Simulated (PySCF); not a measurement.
PySCF input (M06-L/def2-TZVPD):

```python
from pyscf import gto, scf, dft

mol = gto.M(
    atom='''
    C    -0.00765201    0.00466428   -0.11016720
    O     0.06716463   -0.04072056    1.10546523
    O     0.01590056   -0.01200809   -1.23171942
    H    -0.61860949    0.39384354    1.67103665
    ''',
    basis='def2-tzvpd',
    charge=1,
    spin=0,
    verbose=4,
)

mf = dft.RKS(mol, xc='m06l').density_fit(auxbasis='def2-universal-jkfit')
mf.grids.level = 4
mf.conv_tol = 1e-9
mf.max_cycle = 100
mf.max_memory = 1500
mf.kernel()
if not mf.converged:
    mf = mf.newton()
    mf.kernel(mf.make_rdm1())
mf.analyze()
```

Output:

```
PySCF version 2.14.0

[INPUT] verbose = 4
[INPUT] num. atoms = 4
[INPUT] num. electrons = 22
[INPUT] charge = 1
[INPUT] spin (= nelec alpha-beta = 2S) = 0
[INPUT] symmetry False subgroup None
[INPUT] Mole.unit = angstrom
[INPUT] Symbol           X                Y                Z      unit          X                Y                Z       unit  Magmom
[INPUT]  1 C     -0.007652010000   0.004664280000  -0.110167200000 AA   -0.014460203202   0.008814211768  -0.208185835910 Bohr   0.0
[INPUT]  2 O      0.067164630000  -0.040720560000   1.105465230000 AA    0.126922755958  -0.076950706039   2.089026524929 Bohr   0.0
[INPUT]  3 O      0.015900560000  -0.012008090000  -1.231719420000 AA    0.030047703627  -0.022692001379  -2.327612366108 Bohr   0.0
[INPUT]  4 H     -0.618609490000   0.393843540000   1.671036650000 AA   -1.169002514157   0.744256426529   3.157801612611 Bohr   0.0

nuclear repulsion = 65.3086390938783
number of shells = 46
number of NR pGTOs = 173
number of NR cGTOs = 126
basis = def2-tzvpd
ecp = {}

******** <class 'pyscf.df.df_jk.DFRKS'> ********
method = DFRKS
initial guess = minao
damping factor = 0
level_shift factor = 0
DIIS = <class 'pyscf.scf.diis.CDIIS'>
diis_start_cycle = 1
diis_space = 8
diis_damp = 0
SCF conv_tol = 1e-09
SCF conv_tol_grad = None
SCF max_cycles = 100
direct_scf = False
XC library pyscf.dft.libxc version 7.1.2
    S. Lehtola, C. Steigemann, M. J. T. Oliveira, and M. A. L. Marques,  SoftwareX 7, 1–5 (2018)
XC functionals = m06l
    Y. Zhao and D. G. Truhlar,  J. Chem. Phys. 125, 194101 (2006)
    Y. Zhao and D. G. Truhlar,  J. Chem. Phys. 125, 194101 (2006)
    Y. Zhao and D. G. Truhlar,  Theor. Chem. Acc. 120, 215 (2008)
radial grids:
    Treutler-Ahlrichs [JCP 102, 346 (1995); DOI:10.1063/1.469408] (M4) radial grids

becke partition: Becke, JCP 88, 2547 (1988); DOI:10.1063/1.454033
pruning grids: <function nwchem_prune>
grids dens level: 4
symmetrized grids: False
atomic radii adjust function: <function treutler_atomic_radii_adjust>
small_rho_cutoff = 0
Set gradient conv threshold to 3.16228e-05
Initial guess from minao.
tot grids = 100840
init E= -189.807844122271
  HOMO = -0.437603806533186  LUMO = -0.0630170862877932  gap/eV = 10.19302
cycle= 1 E= -188.748414607985  delta_E= 1.06  |g|= 0.799  |ddm|= 2.01
  HOMO = -0.615823902239278  LUMO = -0.337109870307437  gap/eV = 7.58420
cycle= 2 E= -188.05544849637  delta_E= 0.693  |g|= 2.08  |ddm|= 1.82
  HOMO = -0.656641941839482  LUMO = -0.348310456255124  gap/eV = 8.39013
cycle= 3 E= -188.835396766468  delta_E= -0.78  |g|= 0.427  |ddm|= 1.12
  HOMO = -0.670185223906053  LUMO = -0.339352696961917  gap/eV = 9.00241
cycle= 4 E= -188.867962827236  delta_E= -0.0326  |g|= 0.106  |ddm|= 0.261
  HOMO = -0.665986205261891  LUMO = -0.339892328832001  gap/eV = 8.87347
cycle= 5 E= -188.870018242007  delta_E= -0.00206  |g|= 0.0101  |ddm|= 0.0859
  HOMO = -0.664833077606236  LUMO = -0.338574952832701  gap/eV = 8.87794
cycle= 6 E= -188.87003544568  delta_E= -1.72e-05  |g|= 0.00281  |ddm|= 0.0138
  HOMO = -0.665042589040894  LUMO = -0.338825531756925  gap/eV = 8.87682
cycle= 7 E= -188.870037033857  delta_E= -1.59e-06  |g|= 0.000774  |ddm|= 0.00258
  HOMO = -0.664894169346809  LUMO = -0.33868618516939  gap/eV = 8.87657
cycle= 8 E= -188.870037139814  delta_E= -1.06e-07  |g|= 0.000134  |ddm|= 0.000916
  HOMO = -0.664911909565454  LUMO = -0.338705498451819  gap/eV = 8.87653
cycle= 9 E= -188.87003714326  delta_E= -3.45e-09  |g|= 2.64e-05  |ddm|= 0.000165
  HOMO = -0.664906618715321  LUMO = -0.338700232887486  gap/eV = 8.87653
cycle= 10 E= -188.870037143372  delta_E= -1.12e-10  |g|= 5.17e-06  |ddm|= 3.51e-05
  HOMO = -0.664906858336604  LUMO = -0.338700622526311  gap/eV = 8.87652
Extra cycle  E= -188.870037143363  delta_E= 9.58e-12  |g|= 8.72e-06  |ddm|= 8.1e-06
converged SCF energy = -188.870037143363
**** SCF Summaries ****
Total Energy =                        -188.870037143362509
Nuclear Repulsion Energy =              65.308639093878298
One-electron Energy =                 -379.810283121017846
Two-electron Energy =                  125.631606883777039
Two-electron Coulomb Energy =          148.282117887730465
DFT Exchange-Correlation Energy =      -22.650511003953429
HOMO-LUMO gap [eV] =                     8.876523804765032
**** MO energy ****
MO #1   energy= -19.4038516386035  occ= 2
MO #2   energy= -19.3654068217959  occ= 2
MO #3   energy= -10.5556013896044  occ= 2
MO #4   energy= -1.46635769089102  occ= 2
MO #5   energy= -1.4219886960414   occ= 2
MO #6   energy= -0.980310449216663 occ= 2
MO #7   energy= -0.807214664812045 occ= 2
MO #8   energy= -0.790109987816752 occ= 2
MO #9   energy= -0.783467580945818 occ= 2
MO #10  energy= -0.692764477826461 occ= 2
MO #11  energy= -0.664906858336604 occ= 2
MO #12  energy= -0.338700622526311 occ= 0
MO #13  energy= -0.302827791562439 occ= 0
MO #14  energy= -0.274409924401422 occ= 0
MO #15  energy= -0.17125155449714  occ= 0
MO #16  energy= -0.122313392783203 occ= 0
MO #17  energy= -0.118678129430161 occ= 0
MO #18  energy= -0.109313828303089 occ= 0
MO #19  energy= -0.0749722920075833 occ= 0
MO #20  energy= -0.069280108393693 occ= 0
MO #21  energy= -0.0607750521713386 occ= 0
MO #22  energy= -0.0439961575324584 occ= 0
MO #23  energy= -0.0350538727460477 occ= 0
MO #24  energy= -0.00384693130851232 occ= 0
MO #25  energy= 0.0216404904775125 occ= 0
MO #26  energy= 0.058392958926231  occ= 0
MO #27  energy= 0.0702872161970261 occ= 0
MO #28  energy= 0.0711635683266154 occ= 0
MO #29  energy= 0.0855115774075384 occ= 0
MO #30  energy= 0.11847312613099   occ= 0
MO #31  energy= 0.148750091882046  occ= 0
MO #32  energy= 0.157540076212985  occ= 0
MO #33  energy= 0.173612351223755  occ= 0
MO #34  energy= 0.194958062422052  occ= 0
MO #35  energy= 0.204146332781368  occ= 0
MO #36  energy= 0.226199509928875  occ= 0
MO #37  energy= 0.25215194155605   occ= 0
MO #38  energy= 0.275429476167935  occ= 0
MO #39  energy= 0.28011961332108   occ= 0
MO #40  energy= 0.303864068306427  occ= 0
MO #41  energy= 0.309342076843858  occ= 0
MO #42  energy= 0.325765531937771  occ= 0
MO #43  energy= 0.33755130523742   occ= 0
MO #44  energy= 0.354804286005397  occ= 0
MO #45  energy= 0.425248493379563  occ= 0
MO #46  energy= 0.440756187946141  occ= 0
MO #47  energy= 0.504465940306819  occ= 0
MO #48  energy= 0.53988285604472   occ= 0
MO #49  energy= 0.580557313622889  occ= 0
MO #50  energy= 0.582118760559784  occ= 0
MO #51  energy= 0.603151938685968  occ= 0
MO #52  energy= 0.608609038464626  occ= 0
MO #53  energy= 0.623951551116368  occ= 0
MO #54  energy= 0.635433706276404  occ= 0
MO #55  energy= 0.638299543006576  occ= 0
MO #56  energy= 0.709915854303851  occ= 0
MO #57  energy= 0.804872834064206  occ= 0
MO #58  energy= 0.858963974763547  occ= 0
MO #59  energy= 0.881694904334257  occ= 0
MO #60  energy= 0.902280947197021  occ= 0
MO #61  energy= 1.26512496289976   occ= 0
MO #62  energy= 1.30665073923083   occ= 0
MO #63  energy= 1.31901664644556   occ= 0
MO #64  energy= 1.357431229169     occ= 0
MO #65  energy= 1.45738057490811   occ= 0
MO #66  energy= 1.45889614273585   occ= 0
MO #67  energy= 1.51428297279888   occ= 0
MO #68  energy= 1.5425967650911    occ= 0
MO #69  energy= 1.56203555987891   occ= 0
MO #70  energy= 1.56829086619533   occ= 0
MO #71  energy= 1.79316486170832   occ= 0
MO #72  energy= 1.80082510326693   occ= 0
MO #73  energy= 1.85191690243743   occ= 0
MO #74  energy= 2.04726702589384   occ= 0
MO #75  energy= 2.11857032076211   occ= 0
MO #76  energy= 2.15246198330444   occ= 0
MO #77  energy= 2.23243822555293   occ= 0
MO #78  energy= 2.29067631164585   occ= 0
MO #79  energy= 2.36074531112759   occ= 0
MO #80  energy= 2.39251863441997   occ= 0
MO #81  energy= 2.51874449296106   occ= 0
MO #82  energy= 2.60707754953454   occ= 0
MO #83  energy= 2.66185482774238   occ= 0
MO #84  energy= 2.67316552963248   occ= 0
MO #85  energy= 2.7000901680917    occ= 0
MO #86  energy= 2.73074019177893   occ= 0
MO #87  energy= 2.74624291753787   occ= 0
MO #88  energy= 2.75144780949173   occ= 0
MO #89  energy= 2.93896325858807   occ= 0
MO #90  energy= 3.07944952848689   occ= 0
MO #91  energy= 3.15317779451454   occ= 0
MO #92  energy= 3.19870617603933   occ= 0
MO #93  energy= 3.34997328798432   occ= 0
MO #94  energy= 3.41459158368691   occ= 0
MO #95  energy= 3.61349023536802   occ= 0
MO #96  energy= 3.71902042404818   occ= 0
MO #97  energy= 3.75375597162385   occ= 0
MO #98  energy= 4.57161762745401   occ= 0
MO #99  energy= 4.92128624065971   occ= 0
MO #100 energy= 4.94254555006489   occ= 0
MO #101 energy= 4.95563917344441   occ= 0
MO #102 energy= 4.99655784726553   occ= 0
MO #103 energy= 5.05436406083128   occ= 0
MO #104 energy= 5.14098229747579   occ= 0
MO #105 energy= 5.43650255831013   occ= 0
MO #106 energy= 5.64185825944894   occ= 0
MO #107 energy= 5.70799985096047   occ= 0
MO #108 energy= 5.88380479914376   occ= 0
MO #109 energy= 5.91480198481968   occ= 0
MO #110 energy= 6.08988254096353   occ= 0
MO #111 energy= 6.20366990806488   occ= 0
MO #112 energy= 6.24390858228522   occ= 0
MO #113 energy= 6.24475857678417   occ= 0
MO #114 energy= 6.30168034148773   occ= 0
MO #115 energy= 6.31442945997244   occ= 0
MO #116 energy= 6.60208913459112   occ= 0
MO #117 energy= 6.67015760234191   occ= 0
MO #118 energy= 6.70996199450883   occ= 0
MO #119 energy= 6.77414174422115   occ= 0
MO #120 energy= 6.91954307492814   occ= 0
MO #121 energy= 7.02926012310742   occ= 0
MO #122 energy= 7.26613342833685   occ= 0
MO #123 energy= 7.62456882320459   occ= 0
MO #124 energy= 23.8037303113785   occ= 0
MO #125 energy= 43.9605355852368   occ= 0
MO #126 energy= 44.2361918996814   occ= 0
 ** Mulliken pop on meta-lowdin orthogonal AOs  **
 ** Mulliken pop  **
pop of  0 C 1s            1.99992
pop of  0 C 2s            0.73720
pop of  0 C 3s            0.01445
pop of  0 C 4s            0.00300
pop of  0 C 5s            0.00112
pop of  0 C 6s            0.00006
pop of  0 C 2px           0.75687
pop of  0 C 2py           0.76645
pop of  0 C 2pz           0.85136
pop of  0 C 3px           0.01609
pop of  0 C 3py           0.01610
pop of  0 C 3pz           0.01272
pop of  0 C 4px           0.00083
pop of  0 C 4py           0.00088
pop of  0 C 4pz           0.00400
pop of  0 C 3dxy          0.00004
pop of  0 C 3dyz          0.00472
pop of  0 C 3dz^2         0.00244
pop of  0 C 3dxz          0.00405
pop of  0 C 3dx2-y2       0.00002
pop of  0 C 4dxy          0.00008
pop of  0 C 4dyz          0.00295
pop of  0 C 4dz^2         0.00028
pop of  0 C 4dxz          0.00315
pop of  0 C 4dx2-y2       0.00006
pop of  0 C 5dxy          0.00002
pop of  0 C 5dyz          0.00139
pop of  0 C 5dz^2         0.00246
pop of  0 C 5dxz          0.00154
pop of  0 C 5dx2-y2       0.00002
pop of  0 C 4f-3          0.00000
pop of  0 C 4f-2          0.00002
pop of  0 C 4f-1          0.00253
pop of  0 C 4f+0          0.00482
pop of  0 C 4f+1          0.00242
pop of  0 C 4f+2          0.00001
pop of  0 C 4f+3          0.00000
pop of  1 O 1s            1.99997
pop of  1 O 2s            1.54148
pop of  1 O 3s            0.00337
pop of  1 O 4s            0.00188
pop of  1 O 5s            0.00189
pop of  1 O 6s            0.00072
pop of  1 O 2px           1.62603
pop of  1 O 2py           1.67866
pop of  1 O 2pz           1.32560
pop of  1 O 3px           0.00656
pop of  1 O 3py           0.00648
pop of  1 O 3pz           0.00697
pop of  1 O 4px           0.00176
pop of  1 O 4py           0.00136
pop of  1 O 4pz           0.00167
pop of  1 O 5px           0.00015
pop of  1 O 5py           0.00008
pop of  1 O 5pz           0.00060
pop of  1 O 3dxy          0.00354
pop of  1 O 3dyz          0.00241
pop of  1 O 3dz^2         0.00689
pop of  1 O 3dxz          0.00279
pop of  1 O 3dx2-y2       0.00218
pop of  1 O 4dxy          0.00049
pop of  1 O 4dyz          0.00046
pop of  1 O 4dz^2         0.00145
pop of  1 O 4dxz          0.00055
pop of  1 O 4dx2-y2       0.00037
pop of  1 O 5dxy          0.00011
pop of  1 O 5dyz          0.00077
pop of  1 O 5dz^2         0.00065
pop of  1 O 5dxz          0.00077
pop of  1 O 5dx2-y2       0.00006
pop of  1 O 4f-3          0.00015
pop of  1 O 4f-2          0.00023
pop of  1 O 4f-1          0.00045
pop of  1 O 4f+0          0.00067
pop of  1 O 4f+1          0.00047
pop of  1 O 4f+2          0.00006
pop of  1 O 4f+3          0.00004
pop of  2 O 1s            1.99997
pop of  2 O 2s            1.66123
pop of  2 O 3s            0.00720
pop of  2 O 4s            0.00098
pop of  2 O 5s            0.00111
pop of  2 O 6s            0.00035
pop of  2 O 2px           1.39953
pop of  2 O 2py           1.42943
pop of  2 O 2pz           1.47736
pop of  2 O 3px           0.01039
pop of  2 O 3py           0.01052
pop of  2 O 3pz           0.00389
pop of  2 O 4px           0.00055
pop of  2 O 4py           0.00055
pop of  2 O 4pz           0.00116
pop of  2 O 5px           0.00012
pop of  2 O 5py           0.00010
pop of  2 O 5pz           0.00029
pop of  2 O 3dxy          0.00001
pop of  2 O 3dyz          0.00548
pop of  2 O 3dz^2         0.01356
pop of  2 O 3dxz          0.00537
pop of  2 O 3dx2-y2       0.00001
pop of  2 O 4dxy          0.00000
pop of  2 O 4dyz          0.00027
pop of  2 O 4dz^2         0.00257
pop of  2 O 4dxz          0.00025
pop of  2 O 4dx2-y2       0.00000
pop of  2 O 5dxy          0.00000
pop of  2 O 5dyz          0.00061
pop of  2 O 5dz^2         0.00065
pop of  2 O 5dxz          0.00064
pop of  2 O 5dx2-y2       0.00000
pop of  2 O 4f-3          0.00000
pop of  2 O 4f-2          0.00000
pop of  2 O 4f-1          0.00051
pop of  2 O 4f+0          0.00085
pop of  2 O 4f+1          0.00050
pop of  2 O 4f+2          0.00000
pop of  2 O 4f+3          0.00000
pop of  3 H 1s            0.49145
pop of  3 H 2s            0.01013
pop of  3 H 3s            0.00778
pop of  3 H 2px           0.00056
pop of  3 H 2py           0.00057
pop of  3 H 2pz           0.00253
pop of  3 H 3px           0.00177
pop of  3 H 3py           0.00223
pop of  3 H 3pz           0.00208
 ** Mulliken atomic charges  **
charge of    0C =      0.78587
charge of    1O =     -0.23078
charge of    2O =     -0.03600
charge of    3H =      0.48091

WARN: System has nonzero charge 1; the dipole moment is origin-dependent.
Location of origin: [0. 0. 0.]

Dipole moment(X, Y, Z, Debye): -1.42048,  0.90281,  2.85666
```
